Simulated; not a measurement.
Equilibrium lattice constant a of rock-salt YN: levels of theory against measurement

Reference value: 4.877 Å (measured, temperature not stated, no zero-point or thermal correction; as tabulated in Soto et al. (2007), arXiv:cond-mat/0703568).

| level (code) | value (Å) | difference (%) |
|---|---|---|
| LDA | 4.820 | -1.17 |
| PBE | 4.906 | +0.59 |
| PBEsol-D3(BJ) | 4.820 | -1.17 |
| B3LYP (VWN-RPA form) | 4.924 | +0.96 |
| Hartree–Fock | 4.961 | +1.72 |

The reference's temperature isn't stated, so close values are not ranked against it. Off by more than 1.25 %, or 1.75 % on the side where a correction would as a rule narrow the miss (bounds picked here): Hartree–Fock (+1.72 %).

The measured value isn't corrected to a static lattice, so vibrations enter the comparison. A static lattice is as a rule a little smaller than the measured one.  Cutoffs and k meshes differ between the levels. The program's density-functional and Hartree–Fock values are scalar-relativistic unless marked +SOC, with PAW data made under PBE.

Differences are worked out from the printed values.

The program is a first-principles code.
